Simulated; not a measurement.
# C₄N₂: a spread of methods and bases

Aim: run C₄N₂ under a spread of inputs, and see what each costs and gives.

Computed with an electronic-structure code, Gaussian basis. Level: the settings change from run to run.

### 1 The molecule

An earlier PBE0-D4 in a triple-zeta def2 set relaxation fixed the geometry.

SMILES `N#CC#CC#N`, 6 atoms, charge 0, spin multiplicity 1.

Atoms are counted from 1 here; the program's logs count them from 0.

Bond lengths: N1–C2 1.155 Å, C2–C3 1.363 Å, C3–C4 1.207 Å, C4–C5 1.363 Å, C5–N6 1.155 Å. Angles: N1–C2–C3 180.0°, C2–C3–C4 180.0°, C3–C4–C5 180.0°, C4–C5–N6 180.0°.

### 2 r2SCAN0/def2-mTZVP

Set apart from the defaults: atoms shaken by 0.15 Å.

Input file in.yaml:

```yaml
crystal:
  periodic: [false, false, false]
  atoms:
    - {symbol: N, position_ang: [-0.084954, -3.102211, 0.795448]}
    - {symbol: C, position_ang: [-0.017403, -1.853807, 0.740955]}
    - {symbol: C, position_ang: [0.078764, -0.668774, 0.101325]}
    - {symbol: C, position_ang: [-0.127534, 0.684113, -0.131208]}
    - {symbol: C, position_ang: [-0.094207, 1.863310, -0.349060]}
    - {symbol: N, position_ang: [0.204971, 2.809712, -0.910496]}
basis:
  gaussian: {orbitals: def2-mTZVP}
hamiltonian: {xc: {name: r2SCAN0}}
output: {forces: true}
```

Started as:

```
dft run in.yaml --threads 4 --pin off --events-out ev --progress --plain --max-ram 10444MiB
```

Log, cut to the lines that bear on the results:

```text
Functional definition: r2SCAN0
  name "r2SCAN0"
  cite "Bursch, Neugebauer, Ehlert & Grimme, J. Chem. Phys. 156, 134105 (2022) doi:10.1063/5.0086040"
  cite "Furness, Kaplan, Ning, Perdew & Sun, J. Phys. Chem. Lett. 11, 8208 (2020) doi:10.1021/acs.jpclett.0c02405"
  cite "Furness, Kaplan, Ning, Perdew & Sun, J. Phys. Chem. Lett. 11, 9248 (2020) doi:10.1021/acs.jpclett.0c03077"
  parent r2scan
[...]
1012 factors; their error is unknown
[...]
mean field -7118.09458058 eV, -261.5851510185 hartree, gradient 8.2e-5 eV, S^2 0.000000; 0 other end points of the search recorded, 0 dependent functions left out
[...]
reference -7118.09458814 eV, -261.5851512963 hartree; 19, 19 occupied and 95, 95 virtual orbitals, 1012 factors
Total energy: -7118.09458814 eV, -261.5851512963 hartree
Atom 0 at    -0.084954    -3.102211     0.795448 Å, force     0.394721     7.727392     0.450983 eV/Å
Atom 1 at    -0.017403    -1.853807     0.740955 Å, force    -0.269816    -7.856356    -1.516880 eV/Å
Atom 2 at     0.078764    -0.668774     0.101325 Å, force    -1.868399    10.281089    -0.621550 eV/Å
Atom 3 at    -0.127534     0.684113    -0.131208 Å, force     0.884365   -21.456334     4.956339 eV/Å
Atom 4 at    -0.094207     1.863310    -0.349060 Å, force     0.473754     7.512976    -2.190863 eV/Å
Atom 5 at     0.204971     2.809712    -0.910496 Å, force     0.385375     3.791232    -1.078028 eV/Å
Dipole moment:    -0.063489     0.129014     0.085008 e Å
```

Run time: 1.9 s. Hardware: 4 threads of Arm Neoverse V1, shared host.

Largest force 22.039 eV/Å, dipole 0.80 D.

### 3 B97/aug-cc-pVDZ

Input file in.yaml:

```yaml
crystal:
  periodic: [false, false, false]
  atoms:
    - {symbol: N, position_ang: [0.017056, -3.020344, 0.789093]}
    - {symbol: C, position_ang: [0.010709, -1.902776, 0.497253]}
    - {symbol: C, position_ang: [0.003210, -0.583799, 0.152742]}
    - {symbol: C, position_ang: [-0.003412, 0.583905, -0.152331]}
    - {symbol: C, position_ang: [-0.010719, 1.902788, -0.497207]}
    - {symbol: N, position_ang: [-0.016845, 3.020226, -0.789549]}
basis:
  gaussian: {orbitals: aug-cc-pVDZ}
hamiltonian: {xc: {name: B97}}
output: {forces: true}
```

The command is unchanged.

Log, cut to the lines that bear on the results:

```text
Functional definition: B97
  name "B97"
  cite "Becke, J. Chem. Phys. 107, 8554 (1997) doi:10.1063/1.475007"
[...]
      + integral(e_c_pw_opposite_spin*poly(b97_u_opposite, cos0, cos1, cos2))
1426 factors; integrals over basis functions are off by at most 5.9e-4 eV
[...]
mean field -7122.67351632 eV, -261.7534238033 hartree, gradient 2.6e-5 eV, S^2 0.000000; 0 other end points of the search recorded, 0 dependent functions left out
[...]
reference -7122.67356556 eV, -261.7534256130 hartree; 19, 19 occupied and 119, 119 virtual orbitals, 1426 factors
Total energy: -7122.67356556 eV, -261.7534256130 hartree
Atom 0 at     0.017056    -3.020344     0.789093 Å, force     0.009610    -1.688473     0.441019 eV/Å
Atom 1 at     0.010709    -1.902776     0.497253 Å, force    -0.006718     1.158929    -0.302570 eV/Å
Atom 2 at     0.003210    -0.583799     0.152742 Å, force     0.005828    -1.015822     0.265355 eV/Å
Atom 3 at    -0.003412     0.583905    -0.152331 Å, force    -0.005734     1.015826    -0.265411 eV/Å
Atom 4 at    -0.010719     1.902788    -0.497207 Å, force     0.006374    -1.158812     0.303081 eV/Å
Atom 5 at    -0.016845     3.020226    -0.789549 Å, force    -0.009360     1.688353    -0.441474 eV/Å
Dipole moment:    -0.000074     0.000041     0.000162 e Å
```

Run time: 3 s. Hardware: 4 threads of Arm Neoverse V1, shared host.

Largest force 1.745 eV/Å, dipole 0.00 D.

### 4 wB97M-V/cc-pVTZ

This run has unrestricted orbitals, high accuracy.

Changes to in.yaml since step 3:

```diff
@@ -10,4 +10,6 @@
 basis:
-  gaussian: {orbitals: aug-cc-pVDZ}
-hamiltonian: {xc: {name: B97}}
+  gaussian: {orbitals: cc-pVTZ}
+magnetization: {spin_polarized: true, initial_magnetization: 0}
+hamiltonian: {xc: {name: wB97M-V}}
+accuracy: high
 output: {forces: true}
```

The command is unchanged.

Log, cut to the lines that bear on the results:

```text
Functional definition: wB97M-V
  name "wB97M-V"
  cite "Mardirossian & Head-Gordon, J. Chem. Phys. 144, 214110 (2016) doi:10.1063/1.4952647"
  cite "Becke, J. Chem. Phys. 107, 8554 (1997) doi:10.1063/1.475007"
  cite "Vydrov & Van Voorhis, J. Chem. Phys. 133, 244103 (2010) doi:10.1063/1.3521275"
  # Of w^i u^j: cxij and so on, Table III.
[...]
  gx(w, u) = 1 - cx + cx01*u + cx10*w
  gss(w, u) = css00 + css04*u^4 + css10*w + css20*w^2 + css43*w^4*u^3
  gos(w, u) = cos00 + cos10*w + (cos20 + cos21*u)*w^2 + (cos60 + cos61*u)*w^6
[...]
      + integral(e_c_pw_mod_opposite_spin*gos(b97_w_opposite, b97_u_opposite)) + vv10(b, c)
2705 factors; integrals over basis functions are off by at most 3.2e-9 eV
369 factors; integrals over basis functions are off by at most 1.5e-9 eV
[...]
mean field -7124.70170367 eV, -261.8279583137 hartree, gradient 3.5e-8 eV, S^2 0.000000; 0 other end points of the search recorded, 0 dependent functions left out
[...]
reference -7124.70170709 eV, -261.8279584393 hartree; 19, 19 occupied and 161, 161 virtual orbitals, 2705 factors
Total energy: -7124.70170709 eV, -261.8279584393 hartree
Atom 0 at     0.017056    -3.020344     0.789093 Å, force    -0.002832     0.502673    -0.131182 eV/Å
Atom 1 at     0.010709    -1.902776     0.497253 Å, force     0.006433    -1.151622     0.300780 eV/Å
Atom 2 at     0.003210    -0.583799     0.152742 Å, force    -0.007846     1.373318    -0.358648 eV/Å
Atom 3 at    -0.003412     0.583905    -0.152331 Å, force     0.007944    -1.373318     0.358587 eV/Å
Atom 4 at    -0.010719     1.902788    -0.497207 Å, force    -0.006355     1.151488    -0.301231 eV/Å
Atom 5 at    -0.016845     3.020226    -0.789549 Å, force     0.002655    -0.502538     0.131693 eV/Å
Dipole moment:    -0.000073     0.000041     0.000160 e Å
```

Run time: 38 s. Hardware: 4 threads of Arm Neoverse V1, shared host; peak memory 1.4 GiB.

Largest force 1.419 eV/Å, dipole 0.00 D, ⟨S²⟩ 0.000.

### 5 PBE-QIDH/ANO-RCC-VTZP

This run has charge -1, multiplicity 2.

Changes to in.yaml since step 4:

```diff
@@ -10,6 +10,6 @@
 basis:
-  gaussian: {orbitals: cc-pVTZ}
-magnetization: {spin_polarized: true, initial_magnetization: 0}
-hamiltonian: {xc: {name: wB97M-V}}
-accuracy: high
+  gaussian: {orbitals: ANO-RCC-VTZP}
+total_charge: -1
+magnetization: {spin_polarized: true, initial_magnetization: 1}
+hamiltonian: {xc: {name: PBE-QIDH}}
 output: {forces: true}
```

Launched as before.

Log, cut to the lines that bear on the results:

```text
Functional definition: PBE-QIDH
  name "PBE-QIDH"
  cite "Brémond, Sancho-García, Pérez-Jiménez & Adamo, J. Chem. Phys. 141, 031101 (2014) doi:10.1063/1.4890314"
  cite "Perdew, Burke & Ernzerhof, Phys. Rev. Lett. 77, 3865 (1996) doi:10.1103/PhysRevLett.77.3865"
[...]
1100 factors; integrals over basis functions are off by at most 1.2e-3 eV
[...]
mean field -7111.44466122 eV, -261.3407709894 hartree, gradient 2.6e-10 eV, S^2 0.797177; 4 other end points of the search recorded, 0 dependent functions left out
6 core orbitals not correlated: weight in the atoms' cores, before any rotation towards them, 1.000 or more for the frozen orbitals, at most 0.000 for the correlated occupied ones
reference -7111.44467629 eV, -261.3407715432 hartree; 14, 13 occupied and 160, 161 virtual orbitals, 1100 factors
second order -30.18404627 eV of doubles, -0.00000000 eV of singles
[...]
Total energy: -7121.50602504 eV, -261.7105192902 hartree
Relativity: scalar
Atom 0 at     0.017056    -3.020344     0.789093 Å, force     0.014226    -2.510149     0.655650 eV/Å
Atom 1 at     0.010709    -1.902776     0.497253 Å, force    -0.021215     3.741873    -0.977336 eV/Å
Atom 2 at     0.003210    -0.583799     0.152742 Å, force     0.028889    -5.092848     1.330595 eV/Å
Atom 3 at    -0.003412     0.583905    -0.152331 Å, force    -0.029004     5.092774    -1.330933 eV/Å
Atom 4 at    -0.010719     1.902788    -0.497207 Å, force     0.021207    -3.741642     0.978279 eV/Å
Atom 5 at    -0.016845     3.020226    -0.789549 Å, force    -0.014103     2.509992    -0.656255 eV/Å
Dipole moment:    -0.000038     0.000039     0.000148 e Å
```

Run time: 2 min. Hardware: 4 threads of Arm Neoverse V1, shared host; peak memory 0.99 GiB.

Largest force 5.264 eV/Å, ⟨S²⟩ 0.797.

### 6 B2PLYP/cc-pCVTZ

Set apart from the defaults: the search for lower states set to light.

Changes to in.yaml since step 5:

```diff
@@ -10,6 +10,4 @@
 basis:
-  gaussian: {orbitals: ANO-RCC-VTZP}
-total_charge: -1
-magnetization: {spin_polarized: true, initial_magnetization: 1}
-hamiltonian: {xc: {name: PBE-QIDH}}
-output: {forces: true}
+  gaussian: {orbitals: cc-pCVTZ}
+hamiltonian: {xc: {name: B2PLYP}}
+scf: {lower_state_search: light}
```

Same command.

Log, cut to the lines that bear on the results:

```text
Functional definition: B2PLYP
  name "B2PLYP"
  cite "Grimme, J. Chem. Phys. 124, 034108 (2006) doi:10.1063/1.2148954"
  cite "Becke, Phys. Rev. A 38, 3098 (1988) doi:10.1103/PhysRevA.38.3098"
  cite "Lee, Yang & Parr, Phys. Rev. B 37, 785 (1988) doi:10.1103/PhysRevB.37.785"
[...]
1628 factors; integrals over basis functions are off by at most 1.1e-3 eV
[...]
mean field -7112.75282917 eV, -261.3888452751 hartree, gradient 4.5e-6 eV, S^2 0.000000; 0 other end points of the search recorded, 0 dependent functions left out
6 core orbitals not correlated: weight in the atoms' cores, before any rotation towards them, 1.000 or more for the frozen orbitals, at most 0.000 for the correlated occupied ones
reference -7112.75297003 eV, -261.3888504514 hartree; 13, 13 occupied and 239, 239 virtual orbitals, 1628 factors
second order -33.15684775 eV of doubles, -0.00000000 eV of singles
Total energy: -7121.70531892 eV, -261.7178432051 hartree
```

Wall time 5.5 s (4 threads of Arm Neoverse V1, shared host); peak memory 0.6 GiB.

### 7 BHLYP/aug-cc-pVDZ

Changes to in.yaml since step 6:

```diff
@@ -10,4 +10,4 @@
 basis:
-  gaussian: {orbitals: cc-pCVTZ}
-hamiltonian: {xc: {name: B2PLYP}}
-scf: {lower_state_search: light}
+  gaussian: {orbitals: aug-cc-pVDZ}
+hamiltonian: {xc: {name: BHLYP}}
+output: {forces: true}
```

Launched as before.

Log, cut to the lines that bear on the results:

```text
Functional definition: BHLYP
  name "BHLYP"
  cite "Becke, J. Chem. Phys. 98, 1372 (1993) doi:10.1063/1.464304"
  cite "Becke, Phys. Rev. A 38, 3098 (1988) doi:10.1103/PhysRevA.38.3098"
  cite "Lee, Yang & Parr, Phys. Rev. B 37, 785 (1988) doi:10.1103/PhysRevB.37.785"
[...]
1426 factors; integrals over basis functions are off by at most 5.9e-4 eV
[...]
mean field -7120.71915914 eV, -261.6816025017 hartree, gradient 3.5e-5 eV, S^2 0.000000; 0 other end points of the search recorded, 0 dependent functions left out
[...]
reference -7120.71937435 eV, -261.6816104103 hartree; 19, 19 occupied and 119, 119 virtual orbitals, 1426 factors
Total energy: -7120.71937435 eV, -261.6816104103 hartree
Atom 0 at     0.017056    -3.020344     0.789093 Å, force    -0.003232     0.572776    -0.149475 eV/Å
Atom 1 at     0.010709    -1.902776     0.497253 Å, force     0.006028    -1.085603     0.283558 eV/Å
Atom 2 at     0.003210    -0.583799     0.152742 Å, force    -0.004906     0.872972    -0.228075 eV/Å
Atom 3 at    -0.003412     0.583905    -0.152331 Å, force     0.005021    -0.872981     0.227991 eV/Å
Atom 4 at    -0.010719     1.902788    -0.497207 Å, force    -0.005943     1.085461    -0.284045 eV/Å
Atom 5 at    -0.016845     3.020226    -0.789549 Å, force     0.003032    -0.572626     0.150047 eV/Å
Dipole moment:    -0.000077     0.000044     0.000169 e Å
```

Run time: 2.1 s. Hardware: 4 threads of Arm Neoverse V1, shared host.

Largest force 1.122 eV/Å, dipole 0.00 D.

### 8 BHLYP/STO-3G

This run has atoms shaken by 0.08 Å, D3(BJ) dispersion.

Input file in.yaml:

```yaml
crystal:
  periodic: [false, false, false]
  atoms:
    - {symbol: N, position_ang: [-0.030883, -2.996069, 0.752744]}
    - {symbol: C, position_ang: [0.104060, -1.855424, 0.479944]}
    - {symbol: C, position_ang: [0.059937, -0.583949, 0.183449]}
    - {symbol: C, position_ang: [0.013158, 0.739974, -0.153937]}
    - {symbol: C, position_ang: [0.012169, 1.993147, -0.523430]}
    - {symbol: N, position_ang: [0.028381, 2.941050, -0.706934]}
basis:
  gaussian: {orbitals: STO-3G}
hamiltonian: {xc: {name: BHLYP}, dispersion: d3bj}
output: {forces: true}
```

Same command.

Log, cut to the lines that bear on the results:

```text
Functional definition: BHLYP
  name "BHLYP"
  cite "Becke, J. Chem. Phys. 98, 1372 (1993) doi:10.1063/1.464304"
  cite "Becke, Phys. Rev. A 38, 3098 (1988) doi:10.1103/PhysRevA.38.3098"
  cite "Lee, Yang & Parr, Phys. Rev. B 37, 785 (1988) doi:10.1103/PhysRevB.37.785"
[...]
412 factors; integrals over basis functions are off by at most 3.5e-5 eV
[...]
mean field -7021.77658815 eV, -258.0455300833 hartree, gradient 4.6e-5 eV, S^2 0.000000; 0 other end points of the search recorded, 0 dependent functions left out
[...]
reference -7021.77667565 eV, -258.0455332990 hartree; 19, 19 occupied and 11, 11 virtual orbitals, 412 factors
Total energy: -7021.94869140 eV, -258.0518547610 hartree
Atom 0 at    -0.030883    -2.996069     0.752744 Å, force     0.201012    -1.616535     0.357679 eV/Å
Atom 1 at     0.104060    -1.855424     0.479944 Å, force    -0.427842    -3.138412     0.855839 eV/Å
Atom 2 at     0.059937    -0.583949     0.183449 Å, force    -0.246530    17.666812    -4.504804 eV/Å
Atom 3 at     0.013158     0.739974    -0.153937 Å, force     0.484156   -18.514752     4.492895 eV/Å
Atom 4 at     0.012169     1.993147    -0.523430 Å, force    -0.944795   -53.046930    10.643345 eV/Å
Atom 5 at     0.028381     2.941050    -0.706934 Å, force     0.933998    58.649817   -11.844954 eV/Å
Dipole moment:     0.020069    -0.117665     0.021359 e Å
```

It took 0.35 s on 4 threads of Arm Neoverse V1, shared host.

Largest force 59.841 eV/Å, dipole 0.58 D.

### 9 RPBE/def2-SVP

Set apart from the defaults: atoms shaken by 0.15 Å.

Input file in.yaml:

```yaml
crystal:
  periodic: [false, false, false]
  atoms:
    - {symbol: N, position_ang: [-0.150084, -3.054269, 0.594637]}
    - {symbol: C, position_ang: [0.016822, -1.788494, 0.536929]}
    - {symbol: C, position_ang: [0.129613, -0.532681, -0.052042]}
    - {symbol: C, position_ang: [0.020617, 0.511496, -0.132687]}
    - {symbol: C, position_ang: [-0.026482, 1.888695, -0.685144]}
    - {symbol: N, position_ang: [-0.131683, 3.080068, -0.889117]}
basis:
  gaussian: {orbitals: def2-SVP}
hamiltonian: {xc: {name: RPBE}}
```

The command is unchanged.

Log:

```text
Functional definition: RPBE
  name "RPBE"
  cite "Hammer, Hansen & Nørskov, Phys. Rev. B 59, 7413 (1999) doi:10.1103/PhysRevB.59.7413"
  cite "Perdew, Burke & Ernzerhof, Phys. Rev. Lett. 77, 3865 (1996) doi:10.1103/PhysRevLett.77.3865"
  parameter kappa = 0.804
  parameter beta = 0.06672455060314922
  exchange = rpbe_x(kappa = kappa, mu = beta*pi^2/3)
  correlation = pbe_c(beta = beta)
976 factors; their error is unknown
mean field evaluation 1: about -7109.3955 eV, gradient 5.5e1 eV
mean field evaluation 2: about -7094.4564 eV, gradient 9.8e1 eV
mean field evaluation 4: about -7116.0416 eV, gradient 1.5e1 eV
mean field evaluation 8: about -7116.5707 eV, gradient 3.0e-1 eV
mean field evaluation 16: about -7116.5271 eV, gradient 8.4e-5 eV
mean field -7116.52705149 eV, -261.5275453870 hartree, gradient 8.4e-5 eV, S^2 0.000000; 0 other end points of the search recorded, 0 dependent functions left out
reference -7116.52707330 eV, -261.5275461884 hartree; 19, 19 occupied and 65, 65 virtual orbitals, 976 factors
Total energy: -7116.52707330 eV, -261.5275461884 hartree
```

It took 0.5 s on 4 threads of Arm Neoverse V1, shared host.

### 10 r2SCAN/6-31G*

Set apart from the defaults: charge +1, multiplicity 2, restricted open-shell orbitals, D3(BJ) dispersion.

Input file in.yaml:

```yaml
crystal:
  periodic: [false, false, false]
  atoms:
    - {symbol: N, position_ang: [0.017056, -3.020344, 0.789093]}
    - {symbol: C, position_ang: [0.010709, -1.902776, 0.497253]}
    - {symbol: C, position_ang: [0.003210, -0.583799, 0.152742]}
    - {symbol: C, position_ang: [-0.003412, 0.583905, -0.152331]}
    - {symbol: C, position_ang: [-0.010719, 1.902788, -0.497207]}
    - {symbol: N, position_ang: [-0.016845, 3.020226, -0.789549]}
basis:
  gaussian: {orbitals: "6-31G*"}
total_charge: 1
magnetization: {spin_polarized: false, initial_magnetization: 1}
hamiltonian: {xc: {name: r2SCAN}, dispersion: d3bj}
output: {forces: true}
```

The command is unchanged.

Log, cut to the lines that bear on the results:

```text
Warning: the engine holds no damping parameters fitted to this dispersion correction and functional, so the run takes those fitted to r2scan beside the three-body term, which d3bj leaves out (hamiltonian.dispersion, under Limitations)
Functional definition: r2SCAN
  name "r2SCAN"
  cite "Furness, Kaplan, Ning, Perdew & Sun, J. Phys. Chem. Lett. 11, 8208 (2020) doi:10.1021/acs.jpclett.0c02405"
  cite "Furness, Kaplan, Ning, Perdew & Sun, J. Phys. Chem. Lett. 11, 9248 (2020) doi:10.1021/acs.jpclett.0c03077"
  parent r2scan
[...]
988 factors; their error is unknown
[...]
mean field -7108.72088185 eV, -261.2406739440 hartree, gradient 2.7e-10 eV, S^2 0.750000; 7 other end points of the search recorded, 0 dependent functions left out
[...]
reference -7108.72088705 eV, -261.2406741348 hartree; 19, 18 occupied and 71, 72 virtual orbitals, 988 factors
Total energy: -7108.75542339 eV, -261.2419433222 hartree
Atom 0 at     0.017056    -3.020344     0.789093 Å, force     0.020778    -3.653644     0.954163 eV/Å
Atom 1 at     0.010709    -1.902776     0.497253 Å, force    -0.026484     4.638385    -1.211268 eV/Å
Atom 2 at     0.003210    -0.583799     0.152742 Å, force     0.026231    -4.629855     1.209695 eV/Å
Atom 3 at    -0.003412     0.583905    -0.152331 Å, force    -0.025844     4.629707    -1.210326 eV/Å
Atom 4 at    -0.010719     1.902788    -0.497207 Å, force     0.025435    -4.637861     1.213355 eV/Å
Atom 5 at    -0.016845     3.020226    -0.789549 Å, force    -0.020116     3.653267    -0.955619 eV/Å
Dipole moment:    -0.000068     0.000044     0.000170 e Å
```

It took 37 s on 4 threads of Arm Neoverse V1, shared host.

Largest force 4.794 eV/Å.

### 11 All runs side by side

```
                level  charge  multiplicity  geometry  functions  energy (eV)    time
   r2SCAN0/def2-mTZVP       0             1    shaken        114    -7118.095   1.9 s
      B97/aug-cc-pVDZ       0             1   relaxed        138    -7122.674     3 s
      wB97M-V/cc-pVTZ       0             1   relaxed        180    -7124.702    38 s
PBE-QIDH/ANO-RCC-VTZP      -1             2   relaxed        180    -7121.506   2 min
      B2PLYP/cc-pCVTZ       0             1   relaxed        258    -7121.705   5.5 s
    BHLYP/aug-cc-pVDZ       0             1   relaxed        138    -7120.719   2.1 s
         BHLYP/STO-3G       0             1    shaken         30    -7021.949  0.35 s
        RPBE/def2-SVP       0             1    shaken         84    -7116.527   0.5 s
        r2SCAN/6-31G*       1             2   relaxed         90    -7108.755    37 s
```

### 12 Results

| quantity | value |
| --- | --- |
| runs | 9 |
| quickest | BHLYP/STO-3G, 0.35 s |
| slowest | PBE-QIDH/ANO-RCC-VTZP, 2 min |
| spread of total energies, same state and geometry | 4.0 eV |
| dipole, same state and geometry | 0.00 to 0.00 D |

PBE-QIDH/ANO-RCC-VTZP took 343 times as long as BHLYP/STO-3G. The jobs differ in tasks and options as well as level. The totals spread over 4 eV; they can't be compared across methods or bases. At the PBE0-D4/def2-TZVP geometry and in the same state, runs without warnings or point charges leave forces up to 1.75 eV/Å (B97/aug-cc-pVDZ), against 59.8 eV/Å where the atoms were moved.
